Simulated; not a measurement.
# H3S+ (triplet): trial inputs and their diagnosis at distance S1–H3 = 4.029 Å

3 inputs are run for H3S+ (triplet) as typed; the log has to tell whether the result can be used and what must change.

Program: an electronic-structure code, Gaussian basis. Level of theory: the settings change from run to run. These are calculated values, not measurements.

14 further runs of the same task are left out: 7 that didn't finish, 7 set aside as unsound or not needed.

**1. The system**

The geometry derives from a PBE0/def2-TZVP stationary point (not a proven minimum). One bond is set to the value named and the two fragments are kept rigid.

4 atoms, charge 1, spin multiplicity 3.

Atoms are counted from 1 here; the program's logs count them from 0.

Bond lengths: S1–H2 1.357 Å, S1–H4 1.520 Å. Angles: H2–S1–H4 89.9°.

Geometry (Å):

```
S     0.00000   -0.03920   -0.07207
H     0.00000    1.31828   -0.07207
H     0.00000   -0.03413    3.95693
H     0.00000   -0.03728   -1.59220
```

**2. Input 1**

Contents of in.yaml:

```yaml
crystal:
  periodic: [false, false, false]
  atoms:
    - {symbol: S, position_ang: [0.000000, -0.039195, -0.072068]}
    - {symbol: H, position_ang: [0.000000, 1.318285, -0.072068]}
    - {symbol: H, position_ang: [0.000000, -0.034130, 3.956929]}
    - {symbol: H, position_ang: [0.000000, -0.037284, -1.592195]}
basis:
  gaussian: {orbitals: "6-31++G**"}
total_charge: 1
magnetization: {spin_polarized: false, initial_magnetization: 2}
correlation: {method: fic_mrcisd_q, electrons: outside_noble_gas, active_space: {window: {electrons: 4, orbitals: 4}, places: [1, 2]}}
scf: {omitted_lower_state_checks: [cluster_reference]}
```

The run is started by

```bash
$ dft run in.yaml --threads 1 --pin off --events-out ev --progress --plain --max-ram 2393MiB
```

What it wrote:

```text
Error: invalid value for `correlation.active_space`: name one of window, places and ras
```

Run time: 0.03 s. Hardware: 1 thread of Arm Neoverse V1, shared host.

**Diagnosis.** The run was refused. The active space is defined twice. Cure: keep one definition.

**3. Input 2**

Contents of in.yaml:

```yaml
crystal:
  periodic: [false, false, false]
  atoms:
    - {symbol: S, position_ang: [0.000000, -0.020742, -0.038138]}
    - {symbol: H, position_ang: [0.000000, 0.697636, -0.038138]}
    - {symbol: H, position_ang: [0.000000, -0.018062, 2.094007]}
    - {symbol: H, position_ang: [0.000000, -0.019731, -0.842590]}
basis:
  gaussian: {orbitals: aug-cc-pVDZ}
total_charge: 1
magnetization: {spin_polarized: true, initial_magnetization: 2}
correlation: {method: ccsd_t, electrons: outside_noble_gas}
scf: {omitted_lower_state_checks: [cluster_reference]}
```

Same command.

What it wrote (excerpt; [...] marks lines left out):

```text
Functional definition: HF
  name "HF"
  cite "Fock, Z. Phys. 61, 126 (1930) doi:10.1007/BF01340294"
  parent pbe
[...]
529 factors; integrals over basis functions are off by at most 7.6e-4 eV
[...]
mean field -10820.28998514 eV, -397.6383226981 hartree, gradient 2.6e-6 eV, S^2 2.012713; 0 other end points of the search recorded, 0 dependent functions left out
5 core orbitals not correlated: weight in the atoms' cores, before any rotation towards them, 1.000 or more for the frozen orbitals, at most 0.000 for the correlated occupied ones
reference -10820.28998514 eV, -397.6383226981 hartree; 5, 3 occupied and 44, 46 virtual orbitals, 529 factors
second order -3.19095125 eV of doubles, -0.00000000 eV of singles
cycle   1  -3.67934927 eV  change   -4.9e-1 eV  update   4.1e-2
[...]
cycle   9  -3.82873259 eV  change    3.6e-6 eV  update   5.7e-6
perturbative correction -0.07031017 eV, -0.0025838513 hartree
Total energy: -10824.18902791 eV, -397.7816098768 hartree
Checks for a lower state left out: cluster_reference
```

Run time: 1.1 s. Hardware: 1 thread of Arm Neoverse V1, shared host.

**Diagnosis.** The run converged, which proves nothing about the input. The coordinates are scaled by the bohr-ångström factor. The shortest distance is 0.72 Å, against 1.36 Å in the geometry of step 1. Its energy belongs to another geometry. Fix: restore the coordinates in ångström.

**4. Input 3**

Contents of in.yaml:

```yaml
crystal:
  periodic: [false, false, false]
  atoms:
    - {symbol: S, position_ang: [0.000000, -0.074067, -0.136187]}
    - {symbol: H, position_ang: [0.000000, 2.491163, -0.136187]}
    - {symbol: H, position_ang: [0.000000, -0.064495, 7.477409]}
    - {symbol: H, position_ang: [0.000000, -0.070456, -3.008771]}
basis:
  gaussian: {orbitals: aug-cc-pVDZ}
total_charge: 1
magnetization: {spin_polarized: false, initial_magnetization: 2}
correlation: {method: bccd_t, electrons: valence}
output: {forces: true}
```

The command is unchanged.

What it wrote (excerpt; [...] marks lines left out):

```text
Functional definition: HF
  name "HF"
  cite "Fock, Z. Phys. 61, 126 (1930) doi:10.1007/BF01340294"
  parent pbe
[...]
529 factors; integrals over basis functions are off by at most 8.0e-4 eV
[...]
mean field -10844.25477023 eV, -398.5190123059 hartree, gradient 2.0e-6 eV, S^2 2.000000; 17 other end points of the search recorded, 0 dependent functions left out
[...]
determinant -10844.25477023 eV, -398.5190123059 hartree, with singles and doubles -10848.88246393 eV, -398.6890769129 hartree
determinant -10844.01821361 eV, -398.5103190105 hartree, with singles and doubles -10848.56339468 eV, -398.6773513342 hartree
determinant -10843.91561314 eV, -398.5065485130 hartree, with singles and doubles -10850.10165562 eV, -398.7338813810 hartree
determinant -10843.65976067 eV, -398.4971461081 hartree, with singles and doubles -10848.48525813 eV, -398.6744798690 hartree
[...]
reference -10843.91561314 eV, -398.5065485130 hartree; 5, 3 occupied and 44, 46 virtual orbitals, 529 factors
second order -4.95632310 eV of doubles, -0.09203765 eV of singles
cycle   1  -7.22856800 eV  change   -2.4e-1 eV  update   1.1e-1
[...]
cycle  36  -7.14928680 eV  change    7.7e-7 eV  update   3.3e-7
perturbative correction -0.09010896 eV, -0.0033114433 hartree
WARN: these amplitudes may be one of several solutions (largest doubles amplitude 0.15, level shift 2.96 eV)
[...]
Total energy: -10851.15500891 eV, -398.7725914004 hartree
Atom 0 at     0.000000    -0.074067    -0.136187 Å, force     0.000000     1.212366    -0.509710 eV/Å
Atom 1 at     0.000000     2.491163    -0.136187 Å, force     0.000000    -1.211474     0.000366 eV/Å
Atom 2 at     0.000000    -0.064495     7.477409 Å, force    -0.000000     0.000020    -0.000784 eV/Å
Atom 3 at     0.000000    -0.070456    -3.008771 Å, force     0.000000    -0.000912     0.510129 eV/Å
Dipole moment:    -0.000000     0.240121    -0.464698 e Å
```

It took 22 s on 1 thread of Arm Neoverse V1, shared host; peak memory 0.32 GiB.

Diagnosis: The run converged, which proves nothing about the input. The coordinates are scaled by the bohr-ångström factor. The shortest distance is 2.57 Å, against 1.36 Å in the geometry of step 1. Its energy belongs to another geometry. Cure: restore the coordinates in ångström.

**5. Summary**

```
input                        level      ended                                                   cause    time
    1      MRCISD+Q(4,4)/6-31++G**    refused                       the active space is defined twice  0.03 s
    2   CCSD(T) on UHF/aug-cc-pVDZ  converged  the coordinates are scaled by the bohr-ångström factor   1.1 s
    3  BCCD(T) on ROHF/aug-cc-pVDZ  converged  the coordinates are scaled by the bohr-ångström factor    22 s
```

1 refused, 2 converged. The input that converges on a wrong geometry or spin is the dangerous one: no error points at it, so geometry and ⟨S²⟩ have to be checked.
